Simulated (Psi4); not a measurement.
# M06-L/cc-pVDZ run of C2H3ClO (acetyl chloride)

What is the vertical ionisation energy of C2H3ClO (acetyl chloride) at M06-L/cc-pVDZ? 

The calculation is run with Psi4 1.11.

2 further runs of the same task are left out: 2 that didn't finish.

**What was measured.**

NIST CCCBDB quotes, for the gas: dipole moment 2.72 D.

How close the calculation comes is told below.

**1. The structure to begin with**

C2H3ClO: 7 atoms, total charge 0, spin state singlet. As SMILES, `CC(=O)Cl`. The shape is that of a PBE0-D4/def2-TZVP optimisation.

Bond lengths: C1–C2 1.491 Å, C2–O3 1.179 Å, C2–Cl4 1.794 Å, C1–H5 1.089 Å, C1–H6 1.091 Å, C1–H7 1.091 Å. Angles: C1–C2–O3 127.8°, C1–C2–Cl4 111.8°, O3–C2–Cl4 120.4°, C2–C1–H5 109.4°, C2–C1–H6 109.4°, C2–C1–H7 109.4°, H5–C1–H6 110.6°, H5–C1–H7 110.6°, H6–C1–H7 107.3°.

**2. Energy and gradient at M06-L/cc-pVDZ**

c2h3clo_ase.py

```python
import numpy as np
from ase.calculators.psi4 import Psi4
from ase import Atoms

a = Atoms(['C', 'C', 'O', 'Cl', 'H', 'H', 'H'], positions=[
    [0.144710, 0.666770, 0.108700],
    [0.017280, -0.815930, 0.021550],
    [0.681540, -1.630880, 0.555040],
    [-1.337090, -1.306820, -1.047030],
    [0.973300, 0.921250, 0.767410],
    [-0.788440, 1.089970, 0.484050],
    [0.308710, 1.075650, -0.889730],
])
calc = Psi4(atoms=a, method='m06-l', basis='cc-pVDZ', memory='2200MB', num_threads=1, charge=0, multiplicity=1, label='c2h3clo')
calc.psi4.set_options({'puream': True, 'e_convergence': 1e-09, 'd_convergence': 1e-08, 'scf_type': 'pk', 'dft_radial_points': 99, 'dft_spherical_points': 590})
a.calc = calc

forces = a.get_forces()
print(f'energy: {a.get_potential_energy():.6f} eV')
print('forces / eV A^-1')
print(np.round(forces, 5))
```

Run with:

```sh
$ python c2h3clo_ase.py
```

c2h3clo.dat:

```text
[...]
  Running in c1 symmetry.
[...]
  Nuclear repulsion =  149.658224700313241
[...]
  Multiplicity = 1
[...]
  Nalpha       = 20
  Nbeta        = 20
[...]
    Number of basis functions: 75
[...]
   @RKS iter   1:  -613.21206027113885   -1.58531e-01   9.28373e-03 ADIIS/DIIS
[...]
   @RKS iter  12:  -613.44765975915004   -1.47793e-12   4.80821e-09 DIIS
[...]
    Orbital Energies [Eh]
    ---------------------
    Doubly Occupied:
       1A   -101.189455     2A    -19.010908     3A    -10.209357
       4A    -10.095663     5A     -9.412740     6A     -7.119554
       7A     -7.111173     8A     -7.109661     9A     -1.072213
      10A     -0.822232    11A     -0.734532    12A     -0.533972
      13A     -0.462455    14A     -0.446776    15A     -0.440718
      16A     -0.387841    17A     -0.372434    18A     -0.300291
      19A     -0.292912    20A     -0.267231
[...]
  @RKS Final Energy:  -613.44765975915004
   => Energetics <=
    Nuclear Repulsion Energy =            149.6582247003132409
    One-Electron Energy =               -1140.3047993197112646
    Two-Electron Energy =                 426.0162804762722999
    DFT Exchange-Correlation Energy =     -48.8173656160243254
    Empirical Dispersion Energy =           0.0000000000000000
    VV10 Nonlocal Energy =                  0.0000000000000000
    Total Energy =                       -613.4476597591500422
[...]
 Multipole Moments:
 ------------------------------------------------------------------------------------
     Multipole            Electronic (a.u.)      Nuclear  (a.u.)        Total (a.u.)
 ------------------------------------------------------------------------------------
 L = 1.  Multiply by 2.5417464519 to convert [e a0] to [Debye]
 Dipole X            :         -2.3924692            2.5048252            0.1123559
 Dipole Y            :         -4.7176806            5.8006042            1.0829237
 Dipole Z            :         -1.8510543            1.9296136            0.0785593
 Magnitude           :                                                    1.0915672
[...]
  -Total Gradient:
     Atom            X                  Y                   Z
    ------   -----------------  -----------------  -----------------
       1        0.001521021105     0.005455850252     0.001165781078
       2        0.000384732305    -0.014026472428     0.000432011674
       3       -0.009925759675     0.012637663811    -0.007986289685
       4        0.008419455568     0.002156416139     0.006659187169
       5       -0.003003855643    -0.001455490720    -0.002372668468
       6        0.003047515738    -0.002399705493    -0.001087240243
       7       -0.000399609391    -0.002347450530     0.003224819392
[...]
```

On the terminal:

```text
energy: -16692.761075 eV
forces / eV A^-1
[[-0.07821 -0.28055 -0.05995]
 [-0.01978  0.72127 -0.02221]
 [ 0.5104  -0.64985  0.41067]
 [-0.43295 -0.11089 -0.34243]
 [ 0.15446  0.07484  0.12201]
 [-0.15671  0.1234   0.05591]
 [ 0.02055  0.12071 -0.16583]]
```

Run time: 95 s. Hardware: 1 thread of Intel Xeon at 2.50GHz (Skylake/Cascade Lake), shared host; peak memory 1.4 GiB.

**3. The doublet cation**

input.dat

```
memory 2.2 GB

molecule molecule1 {
  1 2
  C      0.144710     0.666770     0.108700
  C      0.017280    -0.815930     0.021550
  O      0.681540    -1.630880     0.555040
  Cl    -1.337090    -1.306820    -1.047030
  H      0.973300     0.921250     0.767410
  H     -0.788440     1.089970     0.484050
  H      0.308710     1.075650    -0.889730
  symmetry c1
}

set basis cc-pVDZ
set reference uks
set puream true
set e_convergence 1e-09
set d_convergence 1e-08
set scf_type pk
set dft_radial_points 99
set dft_spherical_points 590
set maxiter 100

e, wfn = gradient('m06-l', return_wfn=True)
oeprop(wfn, 'WIBERG_LOWDIN_INDICES', 'MAYER_INDICES', 'DIPOLE', title='M06-L')
print_variables()
```

Run with:

```sh
$ psi4 -n 1 input.dat output.dat
```

output.dat, cut to the lines that bear on the results:

```text
[...]
  Running in c1 symmetry.
[...]
  Nuclear repulsion =  149.658224700313241
[...]
  Multiplicity = 2
[...]
  Nalpha       = 20
  Nbeta        = 19
[...]
    Number of basis functions: 75
[...]
   @UKS iter   1:  -612.71288744333322    3.40642e-01   1.00744e-02 DIIS/ADIIS
[...]
   @UKS iter  16:  -613.04838006751288   -4.09273e-12   7.77557e-09 DIIS
[...]
   @S^2 Observed:                7.580014378E-01
[...]
  @UKS Final Energy:  -613.04838006751288
   => Energetics <=
    Nuclear Repulsion Energy =            149.6582247003132409
    One-Electron Energy =               -1128.9159819018423150
    Two-Electron Energy =                 414.6267724674020769
    DFT Exchange-Correlation Energy =     -48.4173953333859615
    Empirical Dispersion Energy =           0.0000000000000000
    VV10 Nonlocal Energy =                  0.0000000000000000
    Total Energy =                       -613.0483800675128805
[...]
  -Total Gradient:
     Atom            X                  Y                   Z
    ------   -----------------  -----------------  -----------------
       1       -0.013068975284     0.003898997749    -0.010398478512
       2        0.043698230769    -0.053962152963     0.035120839110
       3       -0.014853697743     0.036578508493    -0.012103351604
       4       -0.016978752172     0.011656748919    -0.013550858785
       5       -0.003546582724    -0.003752525340    -0.002776914572
       6        0.007324547605     0.002744555214    -0.004289879330
       7       -0.002534135694     0.002855113975     0.008031648912
[...]
 Multipole Moments:
 ------------------------------------------------------------------------------------
     Multipole            Electronic (a.u.)      Nuclear  (a.u.)        Total (a.u.)
 ------------------------------------------------------------------------------------
 L = 1.  Multiply by 2.5417464519 to convert [e a0] to [Debye]
 Dipole X            :         -2.1471888            2.5048252            0.3576363
 Dipole Y            :         -4.6448618            5.8006042            1.1557424
 Dipole Z            :         -1.6576172            1.9296136            0.2719964
 Magnitude           :                                                    1.2400106
[...]
```

It took 2.8 min on 1 thread of Intel Xeon at 2.50GHz (Skylake/Cascade Lake), shared host; peak memory 1.3 GiB.

**4. Results**

At M06-L/cc-pVDZ:

| quantity | value |
| --- | --- |
| singlet C2H3ClO: total energy | -613.44766 Eh |
| singlet C2H3ClO: dipole moment | 2.77 D |
| singlet C2H3ClO: HOMO energy | -7.27 eV |
| singlet C2H3ClO: LUMO energy | -1.68 eV |
| singlet C2H3ClO: HOMO–LUMO gap | 5.59 eV |
| singlet C2H3ClO: largest force on an atom | 0.923 eV/Å |
| doublet cation: total energy | -613.04838 Eh |
| doublet cation: HOMO energy (highest over α and β) | -14.96 eV |
| doublet cation: LUMO energy (lowest over α and β) | -14.37 eV |
| doublet cation: ⟨S²⟩ | 0.758 |
| doublet cation: largest force on an atom | 4.001 eV/Å |
| vertical ionisation energy (to the doublet cation) | 10.865 eV |

In words: The vertical ionisation energy comes to 10.86 eV (1048 kJ/mol). The largest force (singlet C2H3ClO) is 0.92 eV/Å: the shape isn't a stationary point for this species at this level. −ε(HOMO) before ionisation, 7.27 eV, is 3.59 eV below this ionisation energy. At M06-L/cc-pVDZ: The measured dipole moment is 2.72 D (NIST CCCBDB); the computed value is 0.05 D (2.0 %) too high.
